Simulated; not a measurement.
**Where PBE holds and where it fails for zinc-blende CuCl**

Programs: an electronic-structure code.

### Question
For which of these properties of zinc-blende CuCl does PBE miss the measurement, in which direction and by how much: lattice constant a, bulk modulus, cohesive energy, band gap, high-frequency dielectric constant, formation enthalpy?

### Answer
PBE is well off the measurement for the bulk modulus (+28 %); band gap (-2.85 eV, at least halved by HSE06); formation enthalpy (+0.304 eV/atom, at least halved by HSE06). It does well for the lattice constant a (+0.28 %). In between, or not called against an uncorrected reference: cohesive energy (-0.22 eV/atom), high-frequency dielectric constant (+46 %).

```tsv
property	PBE	LDA	PBEsol	HSE06	reference	PBE less reference
lattice parameter a (Å)	5.424	5.208	5.290	5.448	5.409	+0.28 %
bulk modulus B0 (GPa)	48.7	74.4	62.8	46.0	38.1*	+28 %
cohesive energy (eV/atom)	2.88	3.71	3.25	2.85	3.1 ± 0.03	-0.22 eV/atom
band gap (eV), at the measured cell	0.54 (direct)	0.39	0.42	2.37	3.39	-2.85 eV
electronic dielectric constant ε∞	5.27	5.62	5.59	–	3.61*	+46 %
static dielectric constant	9.31	7.34	7.89	–	–	–
Born effective charge (magnitude) (e)	1.14	1.01	1.05	–	–	–
TO(Γ) frequency (cm⁻¹)	132	190	–	146	–	–
LO(Γ) frequency (cm⁻¹)	175	217	–	–	–	–
elastic constant C11 (GPa)	57.1	83.7	71.1	54.2	–	–
elastic constant C44 (GPa)	16.0	18.2	15.9	16.9	–	–
polycrystal shear modulus (GPa)	11.0	12.4	11.0	11.3	–	–
formation enthalpy (eV/atom)	-0.407	-0.542	-0.416	-0.656	-0.711*	+0.304 eV/atom
```

Where no measured value is used, PBE differs from PBEsol by +18.0 % in the static dielectric constant; from PBEsol by +8.6 % in the Born effective charge (magnitude); from HSE06 by -9.6 % in the zone-centre TO phonon frequency; from LDA by -19.4 % in the zone-centre LO phonon frequency; from HSE06 by +5.4 % in the elastic constant C11; from HSE06 by -5.3 % in the elastic constant C44; from HSE06 by -2.7 % in the Voigt–Reuss–Hill shear modulus.

A star marks values at room or unstated temperature without corrections; heat and zero-point motion as a rule enlarge cells and lower moduli and gaps.

Low-temperature values still hold zero-point motion unless their source removed it.

Called good within 0.30 % for the lattice constant a, 0.10 eV/atom for the cohesive energy (and 5 % of it), 0.10 eV for the band gap (and a fifth of it).

Called well off beyond 0.83 % for the lattice constant a, 0.50 eV/atom for the cohesive energy, 0.59 eV for the band gap, 50 % for the high-frequency dielectric constant, 0.150 eV/atom for the formation enthalpy (bounds picked here from the quality of each reference); against an uncorrected reference the bulk modulus is called beyond 10 % where a correction would as a rule widen the miss, else beyond 20 %.

Free atoms are spin-polarised, in the lowest state found; at levels without +SOC their spin–orbit coupling is left out.

Differences are worked out from the printed values.

The references are measured values: lattice constant a low temperature, bulk modulus temperature unstated, cohesive energy derived from tabulated measurements, band gap low temperature, high-frequency dielectric constant room temperature, unchecked, formation enthalpy room temperature, unchecked.

Unless a row names a cell, each level is at its own relaxed cell.

Density-functional gaps are differences of (generalised) Kohn–Sham levels.

Caveats: exact exchange on metals is sensitive to the k mesh, which bears on elemental copper in the HSE06 formation enthalpy, not on the gap of CuCl, an insulator. The program's density-functional and Hartree–Fock values are scalar-relativistic unless marked +SOC, with PAW data made under PBE.

References as tabulated in arXiv:1206.3780; Gopakumar et al. (2017), arXiv:1612.07068; Feldman and Horowitz (1969), doi:10.1364/josa.59.001406; the CRC Handbook. Worked out here from the CRC Handbook's enthalpies at 298 K, with a Debye model for the thermal and zero-point parts: CuCl.
